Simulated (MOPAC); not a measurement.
MOPAC input (PM6):

```
PM6 FORCE THERMO(298,298) PRECISE LET UHF MS=0.5 GEO-OK AUX(PRECISION=9) THREADS=1
C3H7O

O     0.15648538 1   -0.70163432 1    0.12586511 1
C     0.01166519 1    0.73203257 1   -0.16960115 1
C     1.40757797 1   -1.17882919 1    0.06595731 1
C    -1.47766399 1    0.97681412 1   -0.03321232 1
H     0.60886733 1    1.29649420 1    0.56523356 1
H     0.38538693 1    0.91304653 1   -1.19072015 1
H     2.25136364 1   -0.58623005 1   -0.17614671 1
H     1.44260605 1   -2.22026006 1    0.29079128 1
H    -2.04871413 1    0.36315161 1   -0.74393353 1
H    -1.83432076 1    0.70397824 1    0.97012029 1
H    -1.73051521 1    2.02776601 1   -0.21035556 1
```

Output:

```
 *******************************************************************************
 **                                                                           **
 **                              MOPAC v23.2.5                                **
 **                                                                           **
 *******************************************************************************
 ** MOPAC's Digital Object Identifier: https://doi.org/10.5281/zenodo.6511958 **
 **                                                                           **
 ** Please cite the open-source release paper for use of this MOPAC version:  **
 ** J. E. Moussa and J. J. P. Stewart (2026)                                  **
 ** MOPAC: An open-source semiempirical molecular orbital program             **
 ** J. Open Source Softw., 11(119), 8025, https://doi.org/10.21105/joss.08025 **
 *******************************************************************************

                              PM6 CALCULATION RESULTS

 *******************************************************************************
 *  PM6        - The PM6 Hamiltonian to be used
 *  GEO-OK     - OVERRIDE INTERATOMIC DISTANCE AND OTHER SAFETY CHECKS
 *  UHF        - UNRESTRICTED HARTREE-FOCK CALCULATION
 *  MS=        - IN MECI, MAGNETIC COMPONENT OF SPIN =  0.5
 *  LET        - OVERRIDE SOME SAFETY CHECKS
 *  PRECISE    - TIGHTER CRITERIA TO BE USED
 *  FORCE      - FORCE CALCULATION SPECIFIED
 *  AUX        - OUTPUT AUXILIARY INFORMATION
 *  THERMO     - THERMODYNAMIC QUANTITIES TO BE CALCULATED
 *******************************************************************************
PM6 FORCE THERMO(298,298) PRECISE LET UHF MS=0.5 GEO-OK AUX(PRECISION=9) THREADS=1
 C3H7O

   ATOM   CHEMICAL          X               Y               Z
  NUMBER   SYMBOL      (ANGSTROMS)     (ANGSTROMS)     (ANGSTROMS)

     1       O          0.15648538  *  -0.70163432  *   0.12586511  *
     2       C          0.01166519  *   0.73203257  *  -0.16960115  *
     3       C          1.40757797  *  -1.17882919  *   0.06595731  *
     4       C         -1.47766399  *   0.97681412  *  -0.03321232  *
     5       H          0.60886733  *   1.29649420  *   0.56523356  *
     6       H          0.38538693  *   0.91304653  *  -1.19072015  *
     7       H          2.25136364  *  -0.58623005  *  -0.17614671  *
     8       H          1.44260605  *  -2.22026006  *   0.29079128  *
     9       H         -2.04871413  *   0.36315161  *  -0.74393353  *
    10       H         -1.83432076  *   0.70397824  *   0.97012029  *
    11       H         -1.73051521  *   2.02776601  *  -0.21035556  *

          CARTESIAN COORDINATES

    NO.       ATOM           X           Y           Z

     1         O          0.1565     -0.7016      0.1259
     2         C          0.0117      0.7320     -0.1696
     3         C          1.4076     -1.1788      0.0660
     4         C         -1.4777      0.9768     -0.0332
     5         H          0.6089      1.2965      0.5652
     6         H          0.3854      0.9130     -1.1907
     7         H          2.2514     -0.5862     -0.1761
     8         H          1.4426     -2.2203      0.2908
     9         H         -2.0487      0.3632     -0.7439
    10         H         -1.8343      0.7040      0.9701
    11         H         -1.7305      2.0278     -0.2104

[...]
 VIBRATION         23   13A'          ATOM PAIR      ENERGY CONTRIBUTION    RADIAL
 FREQUENCY          2695.09         C  4 -- H 11         +62.4% ( 81.3%)     99.5%
 TRANSITION DIPOLE   0.6303         C  4 -- H  9         +16.7% ( 42.0%)     85.1%
 TRAVEL (Ang.)       0.2329         C  4 -- H 10         +16.6% ( 42.0%)     87.5%
 REDUCED MASS        0.4611         C  2 -- H  6          +1.7% ( 13.3%)     98.1%
 EFFECTIVE MASS      1.4553
 FORCE CONSTANT      1.9734

 VIBRATION         24   14A'          ATOM PAIR      ENERGY CONTRIBUTION    RADIAL
 FREQUENCY          2721.36         C  2 -- H  5         +47.2% ( 67.8%)     96.6%
 TRANSITION DIPOLE   0.3309         C  2 -- H  6         +47.2% ( 67.8%)     96.7%
 TRAVEL (Ang.)       0.2364         C  4 -- H 11          +4.0% ( 19.9%)     99.2%
 REDUCED MASS        0.4433         C  2 -- C  4          +0.5% (  7.0%)     70.6%
 EFFECTIVE MASS      1.2283
 FORCE CONSTANT      1.9343

 VIBRATION         25   15A'          ATOM PAIR      ENERGY CONTRIBUTION    RADIAL
 FREQUENCY          2750.93         C  3 -- H  7         +63.0% ( 81.8%)     99.3%
 TRANSITION DIPOLE   0.6813         C  3 -- H  8         +35.5% ( 61.5%)     97.7%
 TRAVEL (Ang.)       0.2086         O  1 -- C  3          +1.3% ( 11.7%)      5.2%
 REDUCED MASS        0.5632
 EFFECTIVE MASS      1.5851
 FORCE CONSTANT      2.5113

 VIBRATION         26   16A'          ATOM PAIR      ENERGY CONTRIBUTION    RADIAL
 FREQUENCY          2776.99         C  3 -- H  8         +63.9% ( 78.6%)     97.5%
 TRANSITION DIPOLE   0.5148         C  3 -- H  7         +34.3% ( 57.5%)     93.7%
 TRAVEL (Ang.)       0.2186         C  4 -- H  9          +0.5% (  6.7%)     95.9%
 REDUCED MASS        0.5081         C  4 -- H 10          +0.5% (  6.7%)     95.9%
 EFFECTIVE MASS      1.1840
 FORCE CONSTANT      2.3087

 VIBRATION         27   17A'          ATOM PAIR      ENERGY CONTRIBUTION    RADIAL
 FREQUENCY          2785.08         C  4 -- H  9         +32.9% ( 55.3%)     95.3%
 TRANSITION DIPOLE   0.4373         C  4 -- H 10         +32.9% ( 55.2%)     95.3%
 TRAVEL (Ang.)       0.2777         C  4 -- H 11         +31.9% ( 54.4%)     95.1%
 REDUCED MASS        0.3140         C  3 -- H  8          +1.1% ( 10.2%)     98.7%
 EFFECTIVE MASS      1.1459
 FORCE CONSTANT      1.4351

      SYMMETRY NUMBER FOR POINT-GROUP Cs  =  1

          SYSTEM IS A GROUND STATE

 C3H7O

          MOLECULE IS NOT LINEAR

          THERE ARE 27 GENUINE VIBRATIONS IN THIS SYSTEM
          THIS THERMODYNAMICS CALCULATION IS LIMITED TO
          MOLECULES WHICH HAVE NO INTERNAL ROTATIONS

                    CALCULATED THERMODYNAMIC PROPERTIES
                                          *
   TEMP. (K)   PARTITION FUNCTION   H.O.F.    ENTHALPY  HEAT CAPACITY ENTROPY
                                   KCAL/MOL   CAL/MOLE    CAL/K/MOL  CAL/K/MOL

 298.00  VIB.     0.1332D+02                  1791.2248    12.6735    11.1557
         ROT.     0.3787D+05                   888.2803     2.9808    23.9297
         INT.     0.5043D+06                  2679.5051    15.6543    35.0854
         TRA.     0.4391D+27                  1480.4672     4.9680    38.1474
         TOT.                      -27.970    4159.9723    20.6223    73.2328

   *: NOTE: HEATS OF FORMATION ARE RELATIVE TO THE
            ELEMENTS IN THEIR STANDARD STATE AT 298K
              (=  Standard Enthalpy of Formation).

            Hvib:  Zero-point energy is not included.
                   frequencies of less than zero cm-1 are not included.
            Hrot = (3/2)RT
            Htra = (3/2)RT + pV = (5/2)RT

            Heat capacity is Cp, not Cv

          For more information, see: HTTP://OpenMOPAC.net/Manual/thermochemistry.html

           FORCE CONSTANT IN CARTESIAN COORDINATES (Millidynes/A)

    ATOM   CHEMICAL       X               Y               Z
   NUMBER   SYMBOL  FORCE CONSTANT  FORCE CONSTANT  FORCE CONSTANT

      1       O        6.846685        7.203904        0.551441
      2       C        6.186489        7.877820        6.397152
      3       C        7.488831        8.687209        0.857063
      4       C        6.599548        7.270539        6.234920
      5       H        1.124275        1.510315        2.865027
      6       H        1.125208        1.523093        2.851315
      7       H        1.578861        3.417855        0.128748
      8       H        4.268608        0.721136        0.148852
      9       H        1.048289        1.528268        2.835311
     10       H        1.049352        1.540988        2.821527
     11       H        4.051396        0.762237        0.516165

 **********************
 *                    *
 * JOB ENDED NORMALLY *
 *                    *
 **********************

 == MOPAC DONE ==
```
